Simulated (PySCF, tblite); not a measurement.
# tetrafluoroethene (C2F4): infrared bands, NMR shifts and spin-spin couplings

What infrared bands, NMR shifts and spin-spin couplings should tetrafluoroethene (C2F4) (`FC(F)=C(F)F`) show?

Computed with tblite 0.8.0 and PySCF 2.14.0, with density-fitted response routines of our own, on a single molecule in the gas phase. Atoms count from 0, in the outputs and in this text.

## (1) The starting structure

6 atoms, charge 0, multiplicity 1; geometry from: GFN2-xTB.

Bonds of the start (Å): F0–C1 1.32, C1–F2 1.32, C1–C3 1.33, C3–F4 1.32, C3–F5 1.32.

## (2) Vibrational analysis with GFN2-xTB

The job: settings as JSON, then the geometry in Å.

```
{"job": {"kind": "ir", "xc": "GFN2-xTB", "basis": "xTB"}, "charge": 0, "multiplicity": 1}
F     -1.607444    -0.596729     0.465765
C     -0.629634    -0.024823    -0.212556
F     -1.048963     0.490827    -1.353331
C      0.630883     0.025660     0.205139
F      1.049524    -0.490588     1.346250
F      1.608758     0.597645    -0.472841
```

**Question.** This job is followed by: GIAO PBE0/pcSseg-1 NMR shielding, non-relativistic, gas phase; B3LYP/pcJ-1 indirect spin-spin coupling, non-relativistic, gas phase. What will the session give for the following? strongest single infrared mode (GFN2-xTB); zero-point energy (GFN2-xTB); 13C shifts against TMS (PBE0/pcSseg-1, means over atoms taken as alike); 19F shifts against CFCl3 (PBE0/pcSseg-1, means over atoms taken as alike); largest coupling of the table (B3LYP/pcJ-1).

The runs gave:

```
                                                                 quantity                     value
                                strongest single infrared mode (GFN2-xTB)     1250 cm⁻¹, 451 km/mol
                                             zero-point energy (GFN2-xTB)             12.4 kcal/mol
  13C shifts against TMS (PBE0/pcSseg-1, means over atoms taken as alike)                 156.6 ppm
19F shifts against CFCl3 (PBE0/pcSseg-1, means over atoms taken as alike)                -138.6 ppm
                                 measured, and computed on the same scale     F0 σ 330.4, 309.6 ppm
                              largest coupling of the table (B3LYP/pcJ-1)  1J(F,C) F0–C1, -362.2 Hz
```

In words: No mode is imaginary among the 12: a minimum at this level. The strongest single mode, at 1250 cm⁻¹, is spread over many atoms; the largest shares are those of C1, C3. Unscaled tight-binding wavenumbers are off by several per cent, some by more. Its intensities can rank the bands wrongly. At PBE0/pcSseg-1: The widest tensor belongs to F0, F2, F4, F5: span 79 ppm, with a paramagnetic part of -161 ppm. The one measured 19F shielding is missed by -20.8 ppm (computed less measured, unscaled). Vibration and temperature are missing from the calculation, so part of the miss against the measured shifts is not the functional's. In the run at B3LYP/pcJ-1, the largest coupling of the table is F0–C1 (mean over like pairs), -362.2 Hz, of which the Fermi-contact term gives -340.2 Hz. Density functionals describe couplings to fluorine poorly, F–F couplings above all, so those rows are rough. The 3 measured couplings differ from the computed sizes by 54.7 Hz on average; vibrational averaging and surroundings are not included.

**Sources of the measured values.**

From M. E. Harding, PhD thesis, Mainz 2008 (Harding, Lenhart, Auer, Gauss, JCP 2008, 128, 244111), for the gas: 19F shielding of F0, F2, F4, F5 330.4 ppm.

Wall times with 6 atoms in the input, where recorded: PBE0/pcSseg-1 NMR shielding, 5.5 s; B3LYP/pcJ-1 indirect spin-spin coupling, 12 s. They ran on one thread (processor not recorded). The times give a sense of scale, and aren't a controlled comparison.
